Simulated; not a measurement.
# NH (triplet): inputs that go wrong at distance N1–H2 = 1.153 Å

3 inputs are run for NH (triplet) as typed; the log has to tell whether the result can be used and what must change.

The runs use an electronic-structure code, Gaussian basis; the settings change from run to run.

16 further runs of the same task are left out: 1 for a known fault of the program, 12 that didn't finish, 3 set aside as unsound or not needed.

## 1. What is computed

The geometry derives from a PBE0/def2-TZVP stationary point (not a proven minimum). One bond is set to the value named and the two fragments are kept rigid.

2 atoms, charge 0, spin multiplicity 3.

Atoms are counted from 1 here; the program's logs count them from 0.

Bond lengths: N1–H2 1.153 Å.

## 2. Attempt 1

Contents of in.yaml:

```yaml
crystal:
  periodic: [false, false, false]
  atoms:
    - {symbol: N, position_ang: [0.000000, 0.000000, 0.000000]}
    - {symbol: H, position_ang: [0.000000, 0.000000, 1.153000]}
basis:
  gaussian: {orbitals: "6-31++G**"}
magnetization: {spin_polarized: false, initial_magnetization: 2}
hamiltonian: {pseudopotentials: {relativity: none}}
correlation: {method: fic_nevpt4_sd, electrons: all, active_space: {window: {electrons: 2, orbitals: 3}, states: [{multiplicity: 3, weights: [0.5, 1, 1, 0.5]}]}}
```

Run with:

```sh
> dft run in.yaml --threads 1 --pin off --events-out ev --progress --plain --max-ram 2393MiB
```

The program printed:

```text
Functional definition: HF
  name "HF"
  cite "Fock, Z. Phys. 61, 126 (1930) doi:10.1007/BF01340294"
  parent pbe
  exchange = exact_x
  correlation = 0
384 factors; integrals over basis functions are off by at most 1.4e-7 eV
mean field evaluation 1: about -1494.7774 eV, gradient 8.5e0 eV
mean field evaluation 2: about -1494.7774 eV, gradient 8.5e0 eV
mean field evaluation 4: about -1495.1859 eV, gradient 1.0e0 eV
mean field evaluation 8: about -1495.1940 eV, gradient 6.6e-6 eV
mean field -1495.19401691 eV, -54.9473666424 hartree, gradient 2.8e-6 eV, S^2 2.000000; 0 other end points of the search recorded, 0 dependent functions left out
reference -1495.19401691 eV, -54.9473666424 hartree; 5, 3 occupied and 20, 22 virtual orbitals, 384 factors
Error: 4 states are sought, and the space of determinants holds 3 states of this symmetry and spin
```

It took 0.15 s on 1 thread of Arm Neoverse N1, shared host.

What is wrong: The run stopped with an error. It says: «4 states are sought, and the space of determinants holds 3 states of this symmetry and spin». Cure: ask for fewer states or enlarge the space.

## 3. Attempt 2

Contents of in.yaml:

```yaml
crystal:
  periodic: [false, false, false]
  atoms:
    - {symbol: N, position_ang: [0.000000, 0.000000, 0.000000]}
    - {symbol: H, position_ang: [0.000000, 0.000000, 1.153000]}
basis:
  gaussian: {orbitals: aug-cc-pVDZ}
magnetization: {spin_polarized: false, initial_magnetization: 2}
correlation: {method: fic_mrcisd_q, electrons: all, active_space: {window: {electrons: 2, orbitals: 200}}}
```

Same command.

The program printed:

```text
Functional definition: HF
  name "HF"
  cite "Fock, Z. Phys. 61, 126 (1930) doi:10.1007/BF01340294"
  parent pbe
  exchange = exact_x
  correlation = 0
315 factors; integrals over basis functions are off by at most 1.3e-3 eV
mean field evaluation 1: about -1494.9750 eV, gradient 8.3e0 eV
mean field evaluation 2: about -1494.9750 eV, gradient 8.3e0 eV
mean field evaluation 4: about -1495.3840 eV, gradient 1.0e0 eV
mean field evaluation 8: about -1495.3934 eV, gradient 8.9e-6 eV
mean field -1495.39342998 eV, -54.9546949376 hartree, gradient 1.4e-6 eV, S^2 2.000000; 0 other end points of the search recorded, 0 dependent functions left out
reference -1495.39342998 eV, -54.9546949376 hartree; 5, 3 occupied and 27, 29 virtual orbitals, 315 factors
Error: 2 electrons in 200 orbitals form no window around the highest filled level of the reference
```

Wall time 0.15 s (1 thread of Arm Neoverse N1, shared host).

Diagnosis: The run stopped with an error. The active window can't be built from these electrons and orbitals. Fix: choose counts that fit the spin, the electrons and the basis.

## 4. Attempt 3

Contents of in.yaml:

```yaml
crystal:
  periodic: [false, false, false]
  atoms:
    - {symbol: N, position_ang: [0.000000, 0.000000, 0.000000]}
    - {symbol: H, position_ang: [0.000000, 0.000000, 1.153000]}
basis:
  gaussian: {orbitals: pcseg-2}
magnetization: {spin_polarized: false, initial_magnetization: 2}
correlation: {method: mp2, frozen_orbitals: {"N": 20}}
output: {forces: true}
```

Same command.

The program printed:

```text
Functional definition: HF
  name "HF"
  cite "Fock, Z. Phys. 61, 126 (1930) doi:10.1007/BF01340294"
  parent pbe
  exchange = exact_x
  correlation = 0
Error: "frozen_orbitals" has no count for H
```

Run time: 0.03 s. Hardware: 1 thread of Arm Neoverse N1, shared host.

Diagnosis: The run was refused. The frozen-orbital counts are incomplete or too large. Fix: leave frozen_orbitals out, or give each element a count that its core has.

## 5. How the runs ended

```csv
attempt,level,ended,cause,time
1,"NEVPT4(SD)(2,3)/6-31++G**",stopped by an error,"4 states are sought, and the space of determinants holds 3 states of this symmetry and spin",0.15 s
2,"MRCISD+Q(2,200)/aug-cc-pVDZ",stopped by an error,the active window can't be built from these electrons and orbitals,0.15 s
3,MP2 on ROHF/pcseg-2,refused,the frozen-orbital counts are incomplete or too large,0.03 s
```

2 stopped by an error, 1 refused.
